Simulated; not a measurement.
Nb3Sn (A15 (Cr3Si type), Pm-3n), the unnamed program at the PBE level (PAW), all energies at zero smearing, with the estimated change up to a 700 eV cutoff added, with one set of potentials and settings (totals compare only within such a set). Cell of 8 atoms (6 Nb, 2 Sn): -39363.511 eV.

```
element             reference phase  E (eV/atom)
-------  --------------------------  -----------
Nb       Im-3m, 1 atoms in the cell   -4552.2836
Sn       Fd-3m, 2 atoms in the cell   -6024.2128
```

Formation energy per atom, worked out: (-39363.511 − 6×(-4552.2836) − 2×(-6024.2128))/8 = -0.173 eV/atom (-17 kJ per mol of atoms), at 0 K, without zero-point energy or fitted corrections.

Measured, for comparison: ΔH_f (eV/atom) -0.16 [room temperature; 298 K; as given in Amanda Wang, Ryan Kingsbury, Matthew McDermott et al., Scientific Reports (2021), doi:10.1038/s41598-021-94550-5] against -0.17. The calculation is for a static lattice.

The PBE relaxation kept the symmetry of its start. The run is not spin-polarised. The references are the lowest solids computed at this level, not always the standard phases. Scalar-relativistic: spin–orbit coupling is off unless named, which matters more the heavier the elements.

Potentials: the later of the program's two PAW sets.
